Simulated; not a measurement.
# LiMgH (triplet): B3LYP, wB97X-V, wB97M-V over a scan of the scale of all distances, cc-pVTZ, part 2 of 3

Gaussian basis; cc-pVTZ, all electrons in the functionals. Earlier steps stand in the parts before.

### Step 12. wB97X-V, 1.113

Input file in.yaml:

```yaml
crystal:
  periodic: [false, false, false]
  atoms:
    - {symbol: Li, position_ang: [0.000000, -0.152812, 2.432613]}
    - {symbol: Mg, position_ang: [0.000000, -0.003897, -0.732976]}
    - {symbol: H, position_ang: [0.000000, 1.146286, 0.922878]}
basis:
  gaussian: {orbitals: cc-pVTZ}
magnetization: {spin_polarized: true, initial_magnetization: 2}
hamiltonian: {xc: {name: wB97X-V}}
```

On the command line:

```
> dft run in.yaml --threads 1 --pin off --events-out ev --progress --plain --max-ram 2393MiB
```

The log of the run, shortened:

```text
Functional definition: wB97X-V
  name "wB97X-V"
  cite "Mardirossian & Head-Gordon, Phys. Chem. Chem. Phys. 16, 9904 (2014) doi:10.1039/C3CP54374A"
  cite "Becke, J. Chem. Phys. 107, 8554 (1997) doi:10.1063/1.475007"
  cite "Vydrov & Van Voorhis, J. Chem. Phys. 133, 244103 (2010) doi:10.1063/1.3521275"
[...]
      + integral(e_c_pw_opposite_spin*poly(b97_u_opposite, cos0, cos1)) + vv10(b, c)
462 factors; their error is unknown
187 factors; integrals over basis functions are off by at most 4.7e-5 eV
[...]
mean field -5662.07002079 eV, -208.0772353750 hartree, gradient 4.3e-5 eV, S^2 2.004174; 3 other end points of the search recorded, 0 dependent functions left out
reference -5662.07002332 eV, -208.0772354681 hartree; 9, 7 occupied and 69, 71 virtual orbitals, 462 factors
Total energy: -5662.07002332 eV, -208.0772354681 hartree
```

Wall time 13 s (1 thread of Arm Neoverse V2, shared host).

From the report: ⟨S²⟩ of the determinant 2.004 (pure triplet: 2.00).

From 1.000: +0.190 eV.

### Step 13. wB97X-V, 1.291

Input file in.yaml:

```yaml
crystal:
  periodic: [false, false, false]
  atoms:
    - {symbol: Li, position_ang: [0.000000, -0.177251, 2.821657]}
    - {symbol: Mg, position_ang: [0.000000, -0.004520, -0.850199]}
    - {symbol: H, position_ang: [0.000000, 1.329609, 1.070472]}
basis:
  gaussian: {orbitals: cc-pVTZ}
magnetization: {spin_polarized: true, initial_magnetization: 2}
hamiltonian: {xc: {name: wB97X-V}}
```

Same command.

The log of the run, shortened:

```text
Functional definition: wB97X-V
  name "wB97X-V"
  cite "Mardirossian & Head-Gordon, Phys. Chem. Chem. Phys. 16, 9904 (2014) doi:10.1039/C3CP54374A"
  cite "Becke, J. Chem. Phys. 107, 8554 (1997) doi:10.1063/1.475007"
  cite "Vydrov & Van Voorhis, J. Chem. Phys. 133, 244103 (2010) doi:10.1063/1.3521275"
[...]
      + integral(e_c_pw_opposite_spin*poly(b97_u_opposite, cos0, cos1)) + vv10(b, c)
462 factors; their error is unknown
187 factors; integrals over basis functions are off by at most 6.9e-5 eV
[...]
mean field -5661.42559793 eV, -208.0535532717 hartree, gradient 3.5e-5 eV, S^2 2.013414; 3 other end points of the search recorded, 0 dependent functions left out
reference -5661.42560012 eV, -208.0535533524 hartree; 9, 7 occupied and 69, 71 virtual orbitals, 462 factors
Total energy: -5661.42560012 eV, -208.0535533524 hartree
```

Run time: 14 s. Hardware: 1 thread of Arm Neoverse V2, shared host.

From the report: ⟨S²⟩ of the determinant 2.013 (pure triplet: 2.00).

From 1.000: +0.835 eV.

### Step 14. wB97X-V, 1.497

Input file in.yaml:

```yaml
crystal:
  periodic: [false, false, false]
  atoms:
    - {symbol: Li, position_ang: [0.000000, -0.205534, 3.271898]}
    - {symbol: Mg, position_ang: [0.000000, -0.005242, -0.985862]}
    - {symbol: H, position_ang: [0.000000, 1.541770, 1.241283]}
basis:
  gaussian: {orbitals: cc-pVTZ}
magnetization: {spin_polarized: true, initial_magnetization: 2}
hamiltonian: {xc: {name: wB97X-V}}
```

The command is unchanged.

The log of the run, shortened:

```text
Functional definition: wB97X-V
  name "wB97X-V"
  cite "Mardirossian & Head-Gordon, Phys. Chem. Chem. Phys. 16, 9904 (2014) doi:10.1039/C3CP54374A"
  cite "Becke, J. Chem. Phys. 107, 8554 (1997) doi:10.1063/1.475007"
  cite "Vydrov & Van Voorhis, J. Chem. Phys. 133, 244103 (2010) doi:10.1063/1.3521275"
[...]
      + integral(e_c_pw_opposite_spin*poly(b97_u_opposite, cos0, cos1)) + vv10(b, c)
462 factors; their error is unknown
187 factors; integrals over basis functions are off by at most 8.7e-5 eV
[...]
mean field -5660.70875718 eV, -208.0272098601 hartree, gradient 2.2e-5 eV, S^2 2.048269; 4 other end points of the search recorded, 0 dependent functions left out
reference -5660.70875870 eV, -208.0272099161 hartree; 9, 7 occupied and 69, 71 virtual orbitals, 462 factors
Total energy: -5660.70875870 eV, -208.0272099161 hartree
```

Run time: 11 s. Hardware: 1 thread of Arm Neoverse V2, shared host.

From the report: ⟨S²⟩ of the determinant 2.048 (pure triplet: 2.00).

From 1.000: +1.551 eV.

### Step 15. wB97X-V, 1.768

Input file in.yaml:

```yaml
crystal:
  periodic: [false, false, false]
  atoms:
    - {symbol: Li, position_ang: [0.000000, -0.242742, 3.864205]}
    - {symbol: Mg, position_ang: [0.000000, -0.006191, -1.164332]}
    - {symbol: H, position_ang: [0.000000, 1.820875, 1.465991]}
basis:
  gaussian: {orbitals: cc-pVTZ}
magnetization: {spin_polarized: true, initial_magnetization: 2}
hamiltonian: {xc: {name: wB97X-V}}
```

Same command.

The log of the run, shortened:

```text
Functional definition: wB97X-V
  name "wB97X-V"
  cite "Mardirossian & Head-Gordon, Phys. Chem. Chem. Phys. 16, 9904 (2014) doi:10.1039/C3CP54374A"
  cite "Becke, J. Chem. Phys. 107, 8554 (1997) doi:10.1063/1.475007"
  cite "Vydrov & Van Voorhis, J. Chem. Phys. 133, 244103 (2010) doi:10.1063/1.3521275"
[...]
      + integral(e_c_pw_opposite_spin*poly(b97_u_opposite, cos0, cos1)) + vv10(b, c)
462 factors; their error is unknown
187 factors; integrals over basis functions are off by at most 9.0e-5 eV
[...]
mean field -5660.31173330 eV, -208.0126195017 hartree, gradient 6.1e-5 eV, S^2 2.028420; 2 other end points of the search recorded, 0 dependent functions left out
reference -5660.31173440 eV, -208.0126195422 hartree; 9, 7 occupied and 69, 71 virtual orbitals, 462 factors
Total energy: -5660.31173440 eV, -208.0126195422 hartree
```

It took 9.5 s on 1 thread of Arm Neoverse V2, shared host.

From the report: ⟨S²⟩ of the determinant 2.028 (pure triplet: 2.00).

From 1.000: +1.948 eV.

### Step 16. wB97X-V, 2.018

Input file in.yaml:

```yaml
crystal:
  periodic: [false, false, false]
  atoms:
    - {symbol: Li, position_ang: [0.000000, -0.277066, 4.410614]}
    - {symbol: Mg, position_ang: [0.000000, -0.007066, -1.328971]}
    - {symbol: H, position_ang: [0.000000, 2.078351, 1.673286]}
basis:
  gaussian: {orbitals: cc-pVTZ}
magnetization: {spin_polarized: true, initial_magnetization: 2}
hamiltonian: {xc: {name: wB97X-V}}
```

Same command.

The log of the run, shortened:

```text
Functional definition: wB97X-V
  name "wB97X-V"
  cite "Mardirossian & Head-Gordon, Phys. Chem. Chem. Phys. 16, 9904 (2014) doi:10.1039/C3CP54374A"
  cite "Becke, J. Chem. Phys. 107, 8554 (1997) doi:10.1063/1.475007"
  cite "Vydrov & Van Voorhis, J. Chem. Phys. 133, 244103 (2010) doi:10.1063/1.3521275"
[...]
      + integral(e_c_pw_opposite_spin*poly(b97_u_opposite, cos0, cos1)) + vv10(b, c)
462 factors; their error is unknown
187 factors; integrals over basis functions are off by at most 9.0e-5 eV
[...]
mean field -5660.28418450 eV, -208.0116071021 hartree, gradient 4.9e-5 eV, S^2 2.003948; 0 other end points of the search recorded, 0 dependent functions left out
reference -5660.28418540 eV, -208.0116071351 hartree; 9, 7 occupied and 69, 71 virtual orbitals, 462 factors
Total energy: -5660.28418540 eV, -208.0116071351 hartree
```

Run time: 19 s. Hardware: 1 thread of Arm Neoverse V2, shared host.

From the report: ⟨S²⟩ of the determinant 2.004 (pure triplet: 2.00).

From 1.000: +1.976 eV.

### Step 17. wB97X-V, 2.443

Input file in.yaml:

```yaml
crystal:
  periodic: [false, false, false]
  atoms:
    - {symbol: Li, position_ang: [0.000000, -0.335418, 5.339510]}
    - {symbol: Mg, position_ang: [0.000000, -0.008554, -1.608859]}
    - {symbol: H, position_ang: [0.000000, 2.516062, 2.025688]}
basis:
  gaussian: {orbitals: cc-pVTZ}
magnetization: {spin_polarized: true, initial_magnetization: 2}
hamiltonian: {xc: {name: wB97X-V}}
```

The command is unchanged.

The log of the run, shortened:

```text
Functional definition: wB97X-V
  name "wB97X-V"
  cite "Mardirossian & Head-Gordon, Phys. Chem. Chem. Phys. 16, 9904 (2014) doi:10.1039/C3CP54374A"
  cite "Becke, J. Chem. Phys. 107, 8554 (1997) doi:10.1063/1.475007"
  cite "Vydrov & Van Voorhis, J. Chem. Phys. 133, 244103 (2010) doi:10.1063/1.3521275"
[...]
      + integral(e_c_pw_opposite_spin*poly(b97_u_opposite, cos0, cos1)) + vv10(b, c)
462 factors; their error is unknown
187 factors; integrals over basis functions are off by at most 1.0e-4 eV
[...]
mean field -5660.30805498 eV, -208.0124843259 hartree, gradient 4.1e-5 eV, S^2 2.000129; 0 other end points of the search recorded, 0 dependent functions left out
reference -5660.30805705 eV, -208.0124844022 hartree; 9, 7 occupied and 69, 71 virtual orbitals, 462 factors
Total energy: -5660.30805705 eV, -208.0124844022 hartree
```

It took 9 s on 1 thread of Arm Neoverse V2, shared host.

From the report: ⟨S²⟩ of the determinant 2.000 (pure triplet: 2.00).

From 1.000: +1.952 eV.

### Step 18. wB97M-V, 0.868

Input file in.yaml:

```yaml
crystal:
  periodic: [false, false, false]
  atoms:
    - {symbol: Li, position_ang: [0.000000, -0.119174, 1.897132]}
    - {symbol: Mg, position_ang: [0.000000, -0.003039, -0.571629]}
    - {symbol: H, position_ang: [0.000000, 0.893959, 0.719729]}
basis:
  gaussian: {orbitals: cc-pVTZ}
magnetization: {spin_polarized: true, initial_magnetization: 2}
hamiltonian: {xc: {name: wB97M-V}}
output: {orbitals: {seedname: orbitals}}
```

Same command.

The log of the run, shortened:

```text
Functional definition: wB97M-V
  name "wB97M-V"
  cite "Mardirossian & Head-Gordon, J. Chem. Phys. 144, 214110 (2016) doi:10.1063/1.4952647"
  cite "Becke, J. Chem. Phys. 107, 8554 (1997) doi:10.1063/1.475007"
  cite "Vydrov & Van Voorhis, J. Chem. Phys. 133, 244103 (2010) doi:10.1063/1.3521275"
  # Of w^i u^j: cxij and so on, Table III.
[...]
  gx(w, u) = 1 - cx + cx01*u + cx10*w
[...]
      + integral(e_c_pw_mod_opposite_spin*gos(b97_w_opposite, b97_u_opposite)) + vv10(b, c)
462 factors; their error is unknown
187 factors; integrals over basis functions are off by at most 3.2e-5 eV
[...]
mean field -5662.15436110 eV, -208.0803348243 hartree, gradient 1.3e-5 eV, S^2 2.000707; 3 other end points of the search recorded, 0 dependent functions left out
reference -5662.15440166 eV, -208.0803363150 hartree; 9, 7 occupied and 69, 71 virtual orbitals, 462 factors
Total energy: -5662.15440166 eV, -208.0803363150 hartree
```

Wall time 20 s (1 thread of Arm Neoverse V2, shared host); peak memory 0.28 GiB.

From the report: ⟨S²⟩ of the determinant 2.001 (pure triplet: 2.00).

### Step 19. wB97M-V, 1.000

Input file in.yaml:

```yaml
crystal:
  periodic: [false, false, false]
  atoms:
    - {symbol: Li, position_ang: [0.000000, -0.137297, 2.185636]}
    - {symbol: Mg, position_ang: [0.000000, -0.003501, -0.658559]}
    - {symbol: H, position_ang: [0.000000, 1.029907, 0.829180]}
basis:
  gaussian: {orbitals: cc-pVTZ}
magnetization: {spin_polarized: true, initial_magnetization: 2}
hamiltonian: {xc: {name: wB97M-V}}
output: {orbitals: {seedname: orbitals}}
```

Launched as before.

The log of the run, shortened:

```text
Functional definition: wB97M-V
  name "wB97M-V"
  cite "Mardirossian & Head-Gordon, J. Chem. Phys. 144, 214110 (2016) doi:10.1063/1.4952647"
  cite "Becke, J. Chem. Phys. 107, 8554 (1997) doi:10.1063/1.475007"
  cite "Vydrov & Van Voorhis, J. Chem. Phys. 133, 244103 (2010) doi:10.1063/1.3521275"
  # Of w^i u^j: cxij and so on, Table III.
[...]
  gx(w, u) = 1 - cx + cx01*u + cx10*w
[...]
      + integral(e_c_pw_mod_opposite_spin*gos(b97_w_opposite, b97_u_opposite)) + vv10(b, c)
462 factors; their error is unknown
187 factors; integrals over basis functions are off by at most 3.6e-5 eV
[...]
mean field -5662.57276230 eV, -208.0957107849 hartree, gradient 3.1e-5 eV, S^2 2.001242; 3 other end points of the search recorded, 0 dependent functions left out
reference -5662.57280490 eV, -208.0957123502 hartree; 9, 7 occupied and 69, 71 virtual orbitals, 462 factors
Total energy: -5662.57280490 eV, -208.0957123502 hartree
```

Wall time 11 s (1 thread of Arm Neoverse V2, shared host).

From the report: ⟨S²⟩ of the determinant 2.001 (pure triplet: 2.00).

### Step 20. wB97M-V, 1.113

Input file in.yaml:

```yaml
crystal:
  periodic: [false, false, false]
  atoms:
    - {symbol: Li, position_ang: [0.000000, -0.152812, 2.432613]}
    - {symbol: Mg, position_ang: [0.000000, -0.003897, -0.732976]}
    - {symbol: H, position_ang: [0.000000, 1.146286, 0.922878]}
basis:
  gaussian: {orbitals: cc-pVTZ}
magnetization: {spin_polarized: true, initial_magnetization: 2}
hamiltonian: {xc: {name: wB97M-V}}
output: {orbitals: {seedname: orbitals}}
```

Same command.

The log of the run:

```text
Functional definition: wB97M-V
  name "wB97M-V"
  cite "Mardirossian & Head-Gordon, J. Chem. Phys. 144, 214110 (2016) doi:10.1063/1.4952647"
  cite "Becke, J. Chem. Phys. 107, 8554 (1997) doi:10.1063/1.475007"
  cite "Vydrov & Van Voorhis, J. Chem. Phys. 133, 244103 (2010) doi:10.1063/1.3521275"
  # Of w^i u^j: cxij and so on, Table III.
  parameter omega = 0.3/bohr
  parameter cx = 0.15
  parameter cx01 = 1.007
  parameter cx10 = 0.259
  parameter css00 = 0.443
  parameter css04 = -1.437
  parameter css10 = -4.535
  parameter css20 = -3.390
  parameter css43 = 4.278
  parameter cos00 = 1.000
  parameter cos10 = 1.358
  parameter cos20 = 2.924
  parameter cos21 = -8.812
  parameter cos60 = -1.390
  parameter cos61 = 9.142
  parameter b = 6.0
  parameter c = 0.01
  gx(w, u) = 1 - cx + cx01*u + cx10*w
  gss(w, u) = css00 + css04*u^4 + css10*w + css20*w^2 + css43*w^4*u^3
  gos(w, u) = cos00 + cos10*w + (cos20 + cos21*u)*w^2 + (cos60 + cos61*u)*w^6
  exchange = spin_sum(e_x_unif_sr(omega)*gx(b97_w, b97_u_x)) + cx*exact_x_sr(omega) + exact_x_lr(omega)
  correlation = spin_sum(e_c_pw_mod_same_spin*gss(b97_w, b97_u_same))
      + integral(e_c_pw_mod_opposite_spin*gos(b97_w_opposite, b97_u_opposite)) + vv10(b, c)
462 factors; their error is unknown
187 factors; integrals over basis functions are off by at most 4.7e-5 eV
mean field evaluation 1: about -5661.6034 eV, gradient 6.5e0 eV
mean field evaluation 2: about -5662.2040 eV, gradient 2.1e0 eV
mean field evaluation 4: about -5662.3408 eV, gradient 4.9e-1 eV
mean field evaluation 8: about -5662.4118 eV, gradient 1.1e-1 eV
mean field evaluation 16: about -5662.4124 eV, gradient 2.6e-4 eV
mean field -5662.41244742 eV, -208.0898193215 hartree, gradient 5.2e-6 eV, S^2 2.002202; 3 other end points of the search recorded, 0 dependent functions left out
reference -5662.41249146 eV, -208.0898209403 hartree; 9, 7 occupied and 69, 71 virtual orbitals, 462 factors
Total energy: -5662.41249146 eV, -208.0898209403 hartree
```

Wall time 12 s (1 thread of Arm Neoverse V2, shared host).

From the report: ⟨S²⟩ of the determinant 2.002 (pure triplet: 2.00).

From 1.000: +0.160 eV.

[end of part 2 of 3]
